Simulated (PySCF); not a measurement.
# N₂: geometry, NMR shifts and spin-spin couplings

Wanted: the NMR shifts and spin-spin couplings of N₂ (`N#N`), by calculation.

Computed with PySCF 2.14.0, with density-fitted response routines of our own, on a single molecule in the gas phase. Atoms are numbered from 0 throughout.

## 1. The starting structure

2 atoms, charge 0, multiplicity 1; geometry from: MMFF94s.

Bonds of the start (Å): N0–N1 1.46.

## 2. Relaxing the molecule at PBE0-D3(BJ)/def2-SVP

The job: settings as JSON, then the geometry in Å.

```
{"job": {"xc": "PBE0", "basis": "def2-SVP", "d3": "d3bj", "grid": 1, "kind": "geom"}, "charge": 0, "multiplicity": 1}
N      0.730000     0.000000     0.000000
N     -0.730000     0.000000     0.000000
```

On the command line:

```
OMP_NUM_THREADS=1 python probes_run.py task.json out
```

The driver reads the jobs from task.json and runs them one after another.

**Question.** This job is followed by: GIAO PBE0/pcSseg-1 NMR shielding, non-relativistic, gas phase; B3LYP/pcJ-1 indirect spin-spin coupling, non-relativistic, gas phase. What will the session give for the following? point group; rotational constants (main isotopes); ¹⁵N shifts against NH3 (PBE0/pcSseg-1, means over atoms taken as alike); largest coupling of the table (B3LYP/pcJ-1).

As calculated:

```
                                                               quantity                   value
                                                            point group                     D∞h
                                   rotational constants (main isotopes)        59.90, 59.90 GHz
¹⁵N shifts against NH3 (PBE0/pcSseg-1, means over atoms taken as alike)               361.6 ppm
                               measured, and computed on the same scale   N0 σ -61.6, -95.9 ppm
                            largest coupling of the table (B3LYP/pcJ-1)  ¹J(N,N) N0–N1, -1.6 Hz
```

Over 6 steps the energy fell by 5.012 eV; of the close pairs, N0–N1 changed most, 1.460 to 1.098 Å. The one measured ¹⁵N shielding is missed by -34.3 ppm (computed less measured, unscaled). Vibration and temperature are missing from the calculation, so part of the miss against the measured shifts is not the functional's. Of the pairs tabulated at B3LYP/pcJ-1, N0–N1 couples most strongly (-1.6 Hz; Fermi contact -0.7 Hz).

**Sources of the measured values.**

From G. L. Stoychev, PhD thesis, Univ. Bonn 2021 (Stoychev, Auer, Izsak, Neese, JCTC 2018, 14, 619), for the gas: ¹⁵N shielding of N0, N1 -61.6 ppm.

Wall times with 2 atoms in the input: B3LYP/pcJ-1 indirect spin-spin coupling, 0.5 s; PBE0/pcSseg-1 NMR shielding, 0.8 s; PBE0-D3(BJ)/def2-SVP geometry optimisation, 1.1 s. They ran on one thread (processor not recorded). Each time covers all that its run computed.
